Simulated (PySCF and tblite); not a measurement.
C2H4O, numbered as in [CH2:1]=[CH:2][OH:3].

The ensemble was built from 60 distance-geometry starts (ETKDG and KDG, MMFF94s, GFN2-xTB) and rests on GFN2-xTB geometries. Free energies are CAM-B3LYP-D3(BJ)/pcSseg-1 (IEF-PCM, chloroform) single points with GFN2-xTB rigid-rotor and vibrational terms (modes under about 100 cm⁻¹ blended into free rotors). Symmetry numbers and mirror images are counted. Conformers within 3 kcal/mol (GFN2-xTB free energy) were kept, 10 at most. GIAO shieldings: CAM-B3LYP/pcSseg-1 (IEF-PCM, chloroform). Shifts are against TMS (¹H), TMS (¹³C) at the same level. Programs: PySCF with density fitting and tblite.

Torsions listed: C1–C2–O3–H3.

```
conformer  shape  weight %  dipole D
        1     0°     100.0      1.15
```

How do the computed shifts compare with measured ones?


```tsv
nucleus	signal	leading conformer	average	measured	medium
¹³C	C1	90.8	90.8	88	unspecified (compiled from literature)
¹³C	C2	163.1	163.1	149	unspecified (compiled from literature)
```

Measured values: Pretsch, Buehlmann, Badertscher, Structure Determination of Organic Compounds, 4th ed. (2009); RSC Adv. 2025, Origin of 13C NMR chemical shifts elucidated based on molecular orbital theory (ESI). Mean difference for ¹³C: 8.45 ppm, scatter 5.65 ppm. The computed shifts are unscaled and lack vibrational corrections.

The calculation behind this (7 atoms in its input) took 14 s of wall time on one thread of Intel Xeon Platinum 8175M. The host was shared, so the time is rough.
